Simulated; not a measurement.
We consider hcp Ru, described by LDA (PAW).

Settings: plane-wave cutoff 520 eV, 30×30×16 k mesh (along the axes of the cell as run), Fermi–Dirac smearing of width 0.064 eV (set automatically), no spin polarisation, scalar-relativistic PAW data made under PBE.

Computed at the level's own relaxed cell.

Elastic tensor (GPa, Voigt notation, ions relaxed):

```
  658.1   216.7   202.2     0.0     0.0     0.0
  216.7   658.1   202.2     0.0     0.0     0.0
  202.2   202.2   743.4     0.0     0.0     0.0
    0.0     0.0     0.0   216.1     0.0     0.0
    0.0     0.0     0.0     0.0   216.1     0.0
    0.0     0.0     0.0     0.0     0.0   220.7
```

Q: Work out the Voigt, Reuss and Hill averages of the bulk and shear moduli, Young's modulus and Poisson's ratio from the printed constants.

A: K_V = [C11 + C22 + C33 + 2(C12 + C13 + C23)]/9 = [2059.6 + 2 × 621.1]/9 = 366.9 GPa. G_V = [2059.6 − 621.1 + 3 × 652.9]/15 = 226.5 GPa. From the compliances S = C⁻¹, K_R = 366.1 and G_R = 225.3 GPa. Hill means: K = 366.5, G = 225.9 GPa. E = 9KG/(3K + G) = 562 GPa, ν = (3K − 2G)/(6K + 2G) = 0.24, K/G = 1.62.

Measured, for comparison: elastic constant C11 563 GPa, elastic constant C12 188 GPa, elastic constant C44 181 GPa, elastic constant C33 624 GPa (temperature not stated, not corrected to a static lattice; as tabulated in Mehl and Papaconstantopoulos (1996), arXiv:mtrl-th/9602003). Computed less measured: elastic constant C11 +17 %, elastic constant C12 +15 %, elastic constant C44 +19 %, elastic constant C33 +19 %.

Static lattice: no zero-point or thermal effects.
